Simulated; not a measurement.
**AlHS (singlet): inputs that go wrong at scale of all distances = 1.302**

3 inputs are run for AlHS (singlet) as typed; the log has to tell whether the result can be used and what must change.

Program: an electronic-structure code, Gaussian basis. Level of theory: the settings change from run to run. These are calculated values, not measurements.

19 further runs of the same task are left out: 16 that didn't finish, 3 set aside as unsound or not needed. Runs told in other sessions of the task aren't counted.

### 1 What is computed

The geometry derives from a PBE0/def2-TZVP stationary point (not a proven minimum). All distances are scaled together.

3 atoms, charge 0, spin multiplicity 1.

Atoms are counted from 1 here; the program's logs count them from 0.

Bond lengths: Al1–S2 2.602 Å.

### 2 Attempt 1

Contents of in.yaml:

```yaml
crystal:
  periodic: [false, false, false]
  atoms:
    - {symbol: Al, position_ang: [0.000000, 0.000000, 0.186316]}
    - {symbol: S, position_ang: [0.000000, 0.000000, -2.416121]}
    - {symbol: H, position_ang: [0.000000, 0.000000, 2.229805]}
basis:
  gaussian: {orbitals: 6-31G}
correlation: {method: fic_mrcisd_q, electrons: outside_noble_gas, active_space: {window: {electrons: 6, orbitals: 3}, states: [{multiplicity: 1, weights: [0.5, 1, 1]}], root: 1}}
```

Run with:

```
dft run in.yaml --threads 1 --pin off --events-out ev --progress --plain --max-ram 2393MiB
```

Log:

```text
Functional definition: HF
  name "HF"
  cite "Fock, Z. Phys. 61, 126 (1930) doi:10.1007/BF01340294"
  parent pbe
  exchange = exact_x
  correlation = 0
547 factors; integrals over basis functions are off by at most 8.2e-8 eV
mean field evaluation 1: about -17407.6983 eV, gradient 2.6e1 eV
mean field evaluation 2: about -17407.6988 eV, gradient 2.6e1 eV
mean field evaluation 4: about -17411.8735 eV, gradient 3.2e0 eV
mean field evaluation 8: about -17412.0607 eV, gradient 2.5e-1 eV
mean field evaluation 16: about -17408.4968 eV, gradient 2.2e1 eV
mean field evaluation 32: about -17403.5282 eV, gradient 2.6e-6 eV
mean field evaluation 64: about -17407.8212 eV, gradient 3.1e-4 eV
mean field -17412.06247540 eV, -639.8814936509 hartree, gradient 5.6e-6 eV, S^2 0.000000; 7 other end points of the search recorded, 0 dependent functions left out; unrestricted orbitals would lower it
reference -17412.06247540 eV, -639.8814936509 hartree; 15, 15 occupied and 13, 13 virtual orbitals, 547 factors
Error: 3 states are sought, and the space of determinants holds 1 states of this symmetry and spin
```

It took 0.51 s on 1 thread of Intel Xeon at 2.60GHz, shared host.

**Diagnosis.** The run stopped with an error. It says: «3 states are sought, and the space of determinants holds 1 states of this symmetry and spin». Cure: ask for fewer states or enlarge the space.

### 3 Attempt 2

Contents of in.yaml:

```yaml
crystal:
  periodic: [false, false, false]
  atoms:
    - {symbol: Al, position_ang: [0.000000, 0.000000, 0.186316]}
    - {symbol: S, position_ang: [0.000000, 0.000000, -2.416121]}
    - {symbol: H, position_ang: [0.000000, 0.000000, 2.229805]}
basis:
  gaussian: {orbitals: 6-31G}
correlation: {active_space: {window: {electrons: 6, orbitals: 3}, states: [{multiplicity: 1, weights: [1, 1, 0.5]}]}}
```

Same command.

Log:

```text
Functional definition: HF
  name "HF"
  cite "Fock, Z. Phys. 61, 126 (1930) doi:10.1007/BF01340294"
  parent pbe
  exchange = exact_x
  correlation = 0
547 factors; integrals over basis functions are off by at most 8.2e-8 eV
mean field evaluation 1: about -17407.6983 eV, gradient 2.6e1 eV
mean field evaluation 2: about -17407.6988 eV, gradient 2.6e1 eV
mean field evaluation 4: about -17411.8735 eV, gradient 3.2e0 eV
mean field evaluation 8: about -17412.0607 eV, gradient 2.5e-1 eV
mean field evaluation 16: about -17408.4968 eV, gradient 2.2e1 eV
mean field evaluation 32: about -17403.5282 eV, gradient 2.6e-6 eV
mean field evaluation 64: about -17407.8212 eV, gradient 3.1e-4 eV
mean field -17412.06247540 eV, -639.8814936509 hartree, gradient 5.6e-6 eV, S^2 0.000000; 7 other end points of the search recorded, 0 dependent functions left out
reference -17412.06247540 eV, -639.8814936509 hartree; 15, 15 occupied and 13, 13 virtual orbitals, 547 factors
Error: 3 states are sought, and the space of determinants holds 1 states of this symmetry and spin
```

It took 0.51 s on 1 thread of Intel Xeon at 2.60GHz, shared host.

**Diagnosis.** The run stopped with an error. It says: «3 states are sought, and the space of determinants holds 1 states of this symmetry and spin». Cure: ask for fewer states or enlarge the space.

### 4 Attempt 3

Contents of in.yaml:

```yaml
crystal:
  periodic: [false, false, false]
  atoms:
    - {symbol: Al, position_ang: [0.000000, 0.000000, 0.186316]}
    - {symbol: S, position_ang: [0.000000, 0.000000, -2.416121]}
    - {symbol: H, position_ang: [0.000000, 0.000000, 2.229805]}
basis:
  gaussian: {orbitals: STO-3G}
correlation: {active_space: {ras: {orbitals: [5, 0, 4], electrons: 7, max_holes: 2, max_particles: 2}, fixed_orbitals: true}}
```

Same command.

Log:

```text
Functional definition: HF
  name "HF"
  cite "Fock, Z. Phys. 61, 126 (1930) doi:10.1007/BF01340294"
  parent pbe
  exchange = exact_x
  correlation = 0
197 factors; integrals over basis functions are off by at most 4.0e-5 eV
mean field evaluation 1: about -17204.4191 eV, gradient 3.1e1 eV
mean field evaluation 2: about -17204.4160 eV, gradient 3.1e1 eV
mean field evaluation 4: about -17211.7648 eV, gradient 7.2e0 eV
mean field evaluation 8: about -17212.4540 eV, gradient 2.0e-2 eV
mean field evaluation 16: about -17208.9502 eV, gradient 1.3e-1 eV
mean field evaluation 32: about -17208.9441 eV, gradient 2.7e-6 eV
mean field -17212.45158195 eV, -632.5459286178 hartree, gradient 2.7e-6 eV, S^2 0.000000; 5 other end points of the search recorded, 0 dependent functions left out
reference -17212.45158195 eV, -632.5459286178 hartree; 15, 15 occupied and 4, 4 virtual orbitals, 197 factors
Error: 7 electrons in 9 orbitals form no window around the highest filled level of the reference
```

It took 0.12 s on 1 thread of Intel Xeon at 2.60GHz, shared host.

**Diagnosis.** The run stopped with an error. The electron count of the restricted space is wrong. Cure: count the correlated electrons again.

### 5 Summary

| attempt | level | ended | cause | time |
| --- | --- | --- | --- | --- |
| 1 | MRCISD+Q(6,3)/6-31G | stopped by an error | 3 states are sought, and the space of determinants holds 1 states of this symmetry and spin | 0.51 s |
| 2 | CASSCF(6,3)/6-31G | stopped by an error | 3 states are sought, and the space of determinants holds 1 states of this symmetry and spin | 0.51 s |
| 3 | CISD/STO-3G | stopped by an error | the electron count of the restricted space is wrong | 0.12 s |

3 stopped by an error.
